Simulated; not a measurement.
# BH₃O (singlet): PBE, r2SCAN, PBE0, B3LYP, wB97M-V, B2PLYP over vertical spin and charge gaps and displaced geometries, cc-pVDZ

How well do these functionals follow the top wave-function level for BH₃O (singlet) over vertical spin and charge gaps and displaced geometries?

Method: cc-pVDZ, all electrons in the functionals, frozen cores in the correlation of double hybrids and RPA; program: unnamed code, Gaussian basis.

Plan: PBE, r2SCAN, PBE0, B3LYP, wB97M-V, B2PLYP, at charge 0, singlet; charge 0, triplet; charge 1, doublet; displaced geometry v1; displaced geometry v2.

21 further runs of the same task are left out: 1 for a known fault of the program, 6 that didn't finish, 14 set aside as unsound or not needed.

## 1. What is computed

The geometry is a PBE0/def2-TZVP stationary point (not a proven minimum).

5 atoms, charge 0, spin multiplicity 1.

Atoms are counted from 1 here; the program's logs count them from 0.

Bond lengths: B1–O2 1.348 Å, B1–H3 1.202 Å, B1–H4 1.196 Å, O2–H5 0.961 Å. Angles: O2–B1–H3 120.6°, O2–B1–H4 116.8°, H3–B1–H4 122.6°, B1–O2–H5 113.5°.

No dispersion term is added; wB97M-V holds VV10 nonlocal correlation. B3LYP takes the VWN-RPA correlation.

The geometry shown and the zero of energy belong to the point charge 0, singlet. The yardstick, RCCSDT(Q), and other wave-function levels (R restricted, U unrestricted, valence and pair active spaces) come from earlier runs.

## 2. PBE, charge 0, singlet

in.yaml

```yaml
crystal:
  periodic: [false, false, false]
  atoms:
    - {symbol: B, position_ang: [0.000000, 0.059110, 0.740549]}
    - {symbol: O, position_ang: [0.000000, -0.099827, -0.597826]}
    - {symbol: H, position_ang: [0.000000, 1.158248, 1.226704]}
    - {symbol: H, position_ang: [0.000000, -0.937399, 1.402080]}
    - {symbol: H, position_ang: [0.000000, 0.729726, -1.082284]}
basis:
  gaussian: {orbitals: cc-pVDZ}
hamiltonian: {xc: {name: PBE}}
output: {orbitals: {seedname: orbitals}}
```

On the command line:

```console
> dft run in.yaml --threads 1 --pin off --events-out ev --progress --plain --max-ram 2393MiB
```

Output:

```text
Functional definition: PBE
  name "PBE"
  cite "Perdew, Burke & Ernzerhof, Phys. Rev. Lett. 77, 3865 (1996) doi:10.1103/PhysRevLett.77.3865"
  parent pbe
  parameter kappa = 0.804
  parameter beta = 0.06672455060314922
  exchange = pbe_x(kappa = kappa, mu = beta*pi^2/3)
  correlation = pbe_c(beta = beta)
463 factors; their error is unknown
mean field evaluation 1: about -2765.6055 eV, gradient 4.5e1 eV
mean field evaluation 2: about -2752.0438 eV, gradient 9.5e1 eV
mean field evaluation 4: about -2769.4523 eV, gradient 2.8e0 eV
mean field evaluation 8: about -2769.4482 eV, gradient 1.9e-2 eV
mean field -2769.44816853 eV, -101.7753429941 hartree, gradient 6.1e-5 eV, S^2 0.000000; 0 other end points of the search recorded, 0 dependent functions left out
reference -2769.44819440 eV, -101.7753439448 hartree; 8, 8 occupied and 35, 35 virtual orbitals, 463 factors
Total energy: -2769.44819440 eV, -101.7753439448 hartree
```

Run time: 0.45 s. Hardware: 1 thread of Arm Neoverse V1, shared host.

## 3. PBE, charge 0, triplet

in.yaml: that of step 2 with these lines changed.

```diff
@@ -10,2 +10,3 @@
   gaussian: {orbitals: cc-pVDZ}
+magnetization: {spin_polarized: true, initial_magnetization: 2}
 hamiltonian: {xc: {name: PBE}}
```

Same command.

Output (excerpt; [...] marks lines left out):

```text
Functional definition: PBE
  name "PBE"
  cite "Perdew, Burke & Ernzerhof, Phys. Rev. Lett. 77, 3865 (1996) doi:10.1103/PhysRevLett.77.3865"
  parent pbe
[...]
463 factors; their error is unknown
[...]
mean field -2763.81241944 eV, -101.5682330352 hartree, gradient 7.4e-6 eV, S^2 2.002100; 3 other end points of the search recorded, 0 dependent functions left out
reference -2763.81244635 eV, -101.5682340240 hartree; 9, 7 occupied and 34, 36 virtual orbitals, 463 factors
Total energy: -2763.81244635 eV, -101.5682340240 hartree
```

It took 1.8 s on 1 thread of Arm Neoverse V1, shared host.

From the report: ⟨S²⟩ of the determinant 2.002 (pure triplet: 2.00).

From charge 0, singlet: +543.8 kJ/mol.

## 4. PBE, charge 1, doublet

in.yaml: that of step 3 with these lines changed.

```diff
@@ -10,3 +10,4 @@
   gaussian: {orbitals: cc-pVDZ}
-magnetization: {spin_polarized: true, initial_magnetization: 2}
+total_charge: 1
+magnetization: {spin_polarized: true, initial_magnetization: 1}
 hamiltonian: {xc: {name: PBE}}
```

Same command.

Output (excerpt; [...] marks lines left out):

```text
Functional definition: PBE
  name "PBE"
  cite "Perdew, Burke & Ernzerhof, Phys. Rev. Lett. 77, 3865 (1996) doi:10.1103/PhysRevLett.77.3865"
  parent pbe
[...]
463 factors; their error is unknown
[...]
mean field -2758.13145097 eV, -101.3594612944 hartree, gradient 6.2e-6 eV, S^2 0.753070; 3 other end points of the search recorded, 0 dependent functions left out
reference -2758.13147652 eV, -101.3594622334 hartree; 8, 7 occupied and 35, 36 virtual orbitals, 463 factors
Total energy: -2758.13147652 eV, -101.3594622334 hartree
```

Run time: 1.9 s. Hardware: 1 thread of Arm Neoverse V1, shared host.

From the report: ⟨S²⟩ of the determinant 0.753 (pure doublet: 0.75).

From charge 0, singlet: +1091.9 kJ/mol.

## 5. PBE, displaced geometry v1

in.yaml

```yaml
crystal:
  periodic: [false, false, false]
  atoms:
    - {symbol: B, position_ang: [0.004046, 0.067090, 0.751706]}
    - {symbol: O, position_ang: [0.003213, -0.107990, -0.597823]}
    - {symbol: H, position_ang: [0.051177, 1.209395, 1.184094]}
    - {symbol: H, position_ang: [-0.051600, -0.949066, 1.389273]}
    - {symbol: H, position_ang: [-0.093984, 0.734238, -1.146581]}
basis:
  gaussian: {orbitals: cc-pVDZ}
hamiltonian: {xc: {name: PBE}}
output: {orbitals: {seedname: orbitals}}
```

The command is unchanged.

Output (excerpt; [...] marks lines left out):

```text
Functional definition: PBE
  name "PBE"
  cite "Perdew, Burke & Ernzerhof, Phys. Rev. Lett. 77, 3865 (1996) doi:10.1103/PhysRevLett.77.3865"
  parent pbe
[...]
463 factors; their error is unknown
[...]
mean field -2769.40683346 eV, -101.7738239581 hartree, gradient 5.4e-5 eV, S^2 0.000000; 0 other end points of the search recorded, 0 dependent functions left out
reference -2769.40685976 eV, -101.7738249246 hartree; 8, 8 occupied and 35, 35 virtual orbitals, 463 factors
Total energy: -2769.40685976 eV, -101.7738249246 hartree
```

Wall time 0.45 s (1 thread of Arm Neoverse V1, shared host).

From charge 0, singlet: +4.0 kJ/mol.

## 6. PBE, displaced geometry v2

in.yaml

```yaml
crystal:
  periodic: [false, false, false]
  atoms:
    - {symbol: B, position_ang: [0.095229, 0.061438, 0.736231]}
    - {symbol: O, position_ang: [-0.069645, -0.089125, -0.590550]}
    - {symbol: H, position_ang: [0.006976, 1.136526, 1.225799]}
    - {symbol: H, position_ang: [0.090084, -1.014390, 1.419389]}
    - {symbol: H, position_ang: [-0.012975, 0.633601, -1.167858]}
basis:
  gaussian: {orbitals: cc-pVDZ}
hamiltonian: {xc: {name: PBE}}
output: {orbitals: {seedname: orbitals}}
```

The command is unchanged.

Output (excerpt; [...] marks lines left out):

```text
Functional definition: PBE
  name "PBE"
  cite "Perdew, Burke & Ernzerhof, Phys. Rev. Lett. 77, 3865 (1996) doi:10.1103/PhysRevLett.77.3865"
  parent pbe
[...]
463 factors; their error is unknown
[...]
mean field -2769.25717317 eV, -101.7683240442 hartree, gradient 7.5e-5 eV, S^2 0.000000; 0 other end points of the search recorded, 0 dependent functions left out
reference -2769.25719908 eV, -101.7683249962 hartree; 8, 8 occupied and 35, 35 virtual orbitals, 463 factors
Total energy: -2769.25719908 eV, -101.7683249962 hartree
```

It took 0.45 s on 1 thread of Arm Neoverse V1, shared host.

From charge 0, singlet: +18.4 kJ/mol.

## 7. r2SCAN, charge 0, singlet

in.yaml

```yaml
crystal:
  periodic: [false, false, false]
  atoms:
    - {symbol: B, position_ang: [0.000000, 0.059110, 0.740549]}
    - {symbol: O, position_ang: [0.000000, -0.099827, -0.597826]}
    - {symbol: H, position_ang: [0.000000, 1.158248, 1.226704]}
    - {symbol: H, position_ang: [0.000000, -0.937399, 1.402080]}
    - {symbol: H, position_ang: [0.000000, 0.729726, -1.082284]}
basis:
  gaussian: {orbitals: cc-pVDZ}
hamiltonian: {xc: {name: r2SCAN}}
```

Same command.

Output (excerpt; [...] marks lines left out):

```text
Functional definition: r2SCAN
  name "r2SCAN"
  cite "Furness, Kaplan, Ning, Perdew & Sun, J. Phys. Chem. Lett. 11, 8208 (2020) doi:10.1021/acs.jpclett.0c02405"
  cite "Furness, Kaplan, Ning, Perdew & Sun, J. Phys. Chem. Lett. 11, 9248 (2020) doi:10.1021/acs.jpclett.0c03077"
  parent r2scan
[...]
463 factors; their error is unknown
[...]
mean field -2771.45619401 eV, -101.8491365695 hartree, gradient 3.3e-5 eV, S^2 0.000000; 0 other end points of the search recorded, 0 dependent functions left out
reference -2771.45620151 eV, -101.8491368451 hartree; 8, 8 occupied and 35, 35 virtual orbitals, 463 factors
Total energy: -2771.45620151 eV, -101.8491368451 hartree
```

Run time: 1.1 s. Hardware: 1 thread of Arm Neoverse V1, shared host.

## 8. r2SCAN, charge 0, triplet

in.yaml: that of step 7 with these lines changed.

```diff
@@ -10,2 +10,3 @@
   gaussian: {orbitals: cc-pVDZ}
+magnetization: {spin_polarized: true, initial_magnetization: 2}
 hamiltonian: {xc: {name: r2SCAN}}
```

The command is unchanged.

Output (excerpt; [...] marks lines left out):

```text
Functional definition: r2SCAN
  name "r2SCAN"
  cite "Furness, Kaplan, Ning, Perdew & Sun, J. Phys. Chem. Lett. 11, 8208 (2020) doi:10.1021/acs.jpclett.0c02405"
  cite "Furness, Kaplan, Ning, Perdew & Sun, J. Phys. Chem. Lett. 11, 9248 (2020) doi:10.1021/acs.jpclett.0c03077"
  parent r2scan
[...]
463 factors; their error is unknown
[...]
mean field -2765.74175691 eV, -101.6391348795 hartree, gradient 4.8e-5 eV, S^2 2.005589; 3 other end points of the search recorded, 0 dependent functions left out
reference -2765.74176578 eV, -101.6391352054 hartree; 9, 7 occupied and 34, 36 virtual orbitals, 463 factors
Total energy: -2765.74176578 eV, -101.6391352054 hartree
```

It took 4.2 s on 1 thread of Arm Neoverse V1, shared host.

From the report: ⟨S²⟩ of the determinant 2.006 (pure triplet: 2.00).

From charge 0, singlet: +551.4 kJ/mol.

## 9. r2SCAN, charge 1, doublet

in.yaml: that of step 8 with these lines changed.

```diff
@@ -10,3 +10,4 @@
   gaussian: {orbitals: cc-pVDZ}
-magnetization: {spin_polarized: true, initial_magnetization: 2}
+total_charge: 1
+magnetization: {spin_polarized: true, initial_magnetization: 1}
 hamiltonian: {xc: {name: r2SCAN}}
```

Same command.

Output (excerpt; [...] marks lines left out):

```text
Functional definition: r2SCAN
  name "r2SCAN"
  cite "Furness, Kaplan, Ning, Perdew & Sun, J. Phys. Chem. Lett. 11, 8208 (2020) doi:10.1021/acs.jpclett.0c02405"
  cite "Furness, Kaplan, Ning, Perdew & Sun, J. Phys. Chem. Lett. 11, 9248 (2020) doi:10.1021/acs.jpclett.0c03077"
  parent r2scan
[...]
463 factors; their error is unknown
[...]
mean field -2759.98430672 eV, -101.4275524876 hartree, gradient 5.2e-5 eV, S^2 0.757449; 0 other end points of the search recorded, 0 dependent functions left out
reference -2759.98431484 eV, -101.4275527858 hartree; 8, 7 occupied and 35, 36 virtual orbitals, 463 factors
Total energy: -2759.98431484 eV, -101.4275527858 hartree
```

It took 1.9 s on 1 thread of Arm Neoverse V1, shared host.

From the report: ⟨S²⟩ of the determinant 0.757 (pure doublet: 0.75).

From charge 0, singlet: +1106.9 kJ/mol.

## 10. r2SCAN, displaced geometry v1

in.yaml

```yaml
crystal:
  periodic: [false, false, false]
  atoms:
    - {symbol: B, position_ang: [0.004046, 0.067090, 0.751706]}
    - {symbol: O, position_ang: [0.003213, -0.107990, -0.597823]}
    - {symbol: H, position_ang: [0.051177, 1.209395, 1.184094]}
    - {symbol: H, position_ang: [-0.051600, -0.949066, 1.389273]}
    - {symbol: H, position_ang: [-0.093984, 0.734238, -1.146581]}
basis:
  gaussian: {orbitals: cc-pVDZ}
hamiltonian: {xc: {name: r2SCAN}}
output: {forces: true}
```

Launched as before.

Output (excerpt; [...] marks lines left out):

```text
Functional definition: r2SCAN
  name "r2SCAN"
  cite "Furness, Kaplan, Ning, Perdew & Sun, J. Phys. Chem. Lett. 11, 8208 (2020) doi:10.1021/acs.jpclett.0c02405"
  cite "Furness, Kaplan, Ning, Perdew & Sun, J. Phys. Chem. Lett. 11, 9248 (2020) doi:10.1021/acs.jpclett.0c03077"
  parent r2scan
[...]
463 factors; their error is unknown
[...]
Atom 1 at     0.003213    -0.107990    -0.597823 Å, force    -0.420909     1.153159    -0.978993 eV/Å
Atom 2 at     0.051177     1.209395     1.184094 Å, force    -0.072076    -0.309881     0.205303 eV/Å
Atom 3 at    -0.051600    -0.949066     1.389273 Å, force     0.118827    -0.022093     0.172236 eV/Å
Atom 4 at    -0.093984     0.734238    -1.146581 Å, force     0.385895    -1.452606     1.232507 eV/Å
Dipole moment:    -0.031585     0.280028    -0.198917 e Å
```

Wall time 1.3 s (1 thread of Arm Neoverse V1, shared host).

From charge 0, singlet: +6.9 kJ/mol.

## 11. r2SCAN, displaced geometry v2

in.yaml

```yaml
crystal:
  periodic: [false, false, false]
  atoms:
    - {symbol: B, position_ang: [0.095229, 0.061438, 0.736231]}
    - {symbol: O, position_ang: [-0.069645, -0.089125, -0.590550]}
    - {symbol: H, position_ang: [0.006976, 1.136526, 1.225799]}
    - {symbol: H, position_ang: [0.090084, -1.014390, 1.419389]}
    - {symbol: H, position_ang: [-0.012975, 0.633601, -1.167858]}
basis:
  gaussian: {orbitals: cc-pVDZ}
hamiltonian: {xc: {name: r2SCAN}}
output: {forces: true}
```

The command is unchanged.

Output (excerpt; [...] marks lines left out):

```text
Functional definition: r2SCAN
  name "r2SCAN"
  cite "Furness, Kaplan, Ning, Perdew & Sun, J. Phys. Chem. Lett. 11, 8208 (2020) doi:10.1021/acs.jpclett.0c02405"
  cite "Furness, Kaplan, Ning, Perdew & Sun, J. Phys. Chem. Lett. 11, 9248 (2020) doi:10.1021/acs.jpclett.0c03077"
  parent r2scan
[...]
463 factors; their error is unknown
[...]
Atom 1 at    -0.069645    -0.089125    -0.590550 Å, force     0.347654    -2.529168     0.876164 eV/Å
Atom 2 at     0.006976     1.136526     1.225799 Å, force     0.404911     0.632132     0.392109 eV/Å
Atom 3 at     0.090084    -1.014390     1.419389 Å, force     0.218839     1.111989    -0.745581 eV/Å
Atom 4 at    -0.012975     0.633601    -1.167858 Å, force    -0.025226     2.055190    -1.014095 eV/Å
Dipole moment:     0.047644     0.287875    -0.245534 e Å
```

Run time: 1.3 s. Hardware: 1 thread of Arm Neoverse V1, shared host.

From charge 0, singlet: +18.4 kJ/mol.

## 12. PBE0, charge 0, singlet

in.yaml

```yaml
crystal:
  periodic: [false, false, false]
  atoms:
    - {symbol: B, position_ang: [0.000000, 0.059110, 0.740549]}
    - {symbol: O, position_ang: [0.000000, -0.099827, -0.597826]}
    - {symbol: H, position_ang: [0.000000, 1.158248, 1.226704]}
    - {symbol: H, position_ang: [0.000000, -0.937399, 1.402080]}
    - {symbol: H, position_ang: [0.000000, 0.729726, -1.082284]}
basis:
  gaussian: {orbitals: cc-pVDZ}
hamiltonian: {xc: {name: PBE0}}
output: {orbitals: {seedname: orbitals}}
```

Same command.

Output (excerpt; [...] marks lines left out):

```text
Functional definition: PBE0
  name "PBE0"
  cite "Adamo & Barone, J. Chem. Phys. 110, 6158 (1999) doi:10.1063/1.478522"
  cite "Perdew, Burke & Ernzerhof, Phys. Rev. Lett. 77, 3865 (1996) doi:10.1103/PhysRevLett.77.3865"
  parent pbe
[...]
463 factors; their error is unknown
[...]
mean field -2769.77262607 eV, -101.7872665889 hartree, gradient 2.6e-5 eV, S^2 0.000000; 0 other end points of the search recorded, 0 dependent functions left out
reference -2769.77264514 eV, -101.7872672897 hartree; 8, 8 occupied and 35, 35 virtual orbitals, 463 factors
Total energy: -2769.77264514 eV, -101.7872672897 hartree
```

It took 0.54 s on 1 thread of Arm Neoverse V1, shared host.

The fields below are evaluated on a grid from the run's orbitals.

Frontier orbitals at PBE0/cc-pVDZ, with the share of their density that lies nearest to each atom:

```csv
orbital,energy (eV),lies on
HOMO,-8.69,"H3, H4 about 32 % each; O2 20 %; B1 12 %"
LUMO,-0.11,"B1 48 %; H3, H4 about 17 % each; O2 16 %"
```

ELF in a plane through or near 5 of the atoms.

Ten even steps from '0' (0.00) to '9' (1.00):
```
0000000000000000000000000000
0000000000000000000000000000
0000000000000000000000000000
0000000000000000000000000000
0000000001210000025531000000
0000000146764100389997200000
0000000258886200699999610000
0000000268887524899999830000
0000002577525734899999840000
0000036899768647389998610000
0000047999866348057774200000
0000037887412576885210000000
0000001432004899999510000000
0000000000017999999830000000
0000000000038999999840000000
0000000000027999999610000000
0000000000002467753100000000
0000000000000000000000000000
0000000000000000000000000000
0000000000000000000000000000
```
The map spans 8.2 Å across and 7.6 Å up, centred on the molecule. Atoms in the plane (x, y in Å): B1 (0.4, 0.0), O2 (-0.8, 0.6), H3 (0.5, -1.2), H4 (1.4, 0.7), H5 (-1.5, -0.1).

On the surface of density 0.002 e/bohr³ the electrostatic potential runs from -1.13 V near O2 to 2.39 V near H5.

## 13. PBE0, charge 0, triplet

in.yaml: that of step 12 with these lines changed.

```diff
@@ -10,2 +10,3 @@
   gaussian: {orbitals: cc-pVDZ}
+magnetization: {spin_polarized: true, initial_magnetization: 2}
 hamiltonian: {xc: {name: PBE0}}
```

Same command.

Output (excerpt; [...] marks lines left out):

```text
Functional definition: PBE0
  name "PBE0"
  cite "Adamo & Barone, J. Chem. Phys. 110, 6158 (1999) doi:10.1063/1.478522"
  cite "Perdew, Burke & Ernzerhof, Phys. Rev. Lett. 77, 3865 (1996) doi:10.1103/PhysRevLett.77.3865"
  parent pbe
[...]
463 factors; their error is unknown
[...]
mean field -2763.84133698 eV, -101.5692957352 hartree, gradient 2.4e-5 eV, S^2 2.004477; 1 other end points of the search recorded, 0 dependent functions left out
reference -2763.84135708 eV, -101.5692964736 hartree; 9, 7 occupied and 34, 36 virtual orbitals, 463 factors
Total energy: -2763.84135708 eV, -101.5692964736 hartree
```

Run time: 1.1 s. Hardware: 1 thread of Arm Neoverse V1, shared host.

From the report: ⟨S²⟩ of the determinant 2.004 (pure triplet: 2.00).

From charge 0, singlet: +572.3 kJ/mol.

Orbitals, density, ELF and potential are computed afterwards from the orbital file.

Frontier orbitals at PBE0/cc-pVDZ (alpha spin), with the share of their density that lies nearest to each atom:

```csv
orbital,energy (eV),lies on
HOMO,-3.04,"B1 50 %; O2 16 %; H3, H4 about 16 % each"
LUMO,1.48,H5 65 %; O2 19 %; H3 8 %
```

ELF in a plane through or near 5 of the atoms.

Ten even steps from ' ' (0.00) to '@' (1.00):
```
                                                        
                                                        
                                                        
                                                        
                  ......            ....                
              ..::==++++--..    ..++##%%##::            
              ..==**####++--..  --%%@@@@@@**::          
              ::++##%%%%##**::::##@@@@@@@@%%==          
            ::++####++::**%%--..**@@@@@@@@%%==..        
          --**%%@@@@****%%**==**::##@@@@@@++::          
          ==##@@@@@@##****==--%%  ==****++::            
          ::**##%%##==::--==++++****++::..              
            ..----::    --##@@@@@@@@##--                
                        ==@@@@@@@@@@@@++..              
                      ..++%%@@@@@@@@%%==..              
                        ::**%%@@%%%%++..                
                            ::::::..                    
                                                        
                                                        
                                                        
```
The map spans 8.2 Å across and 7.6 Å up, centred on the molecule. Atoms in the plane (x, y in Å): B1 (0.4, 0.0), O2 (-0.8, 0.6), H3 (0.5, -1.2), H4 (1.4, 0.7), H5 (-1.5, -0.1).

On the surface of density 0.002 e/bohr³ the electrostatic potential runs from -1.05 V near B1 to 2.67 V near H5.

The spin density lies nearest to B1 31 %; H3, H4 about 24 % each; O2 18 %.

[end of part 1 of 3]
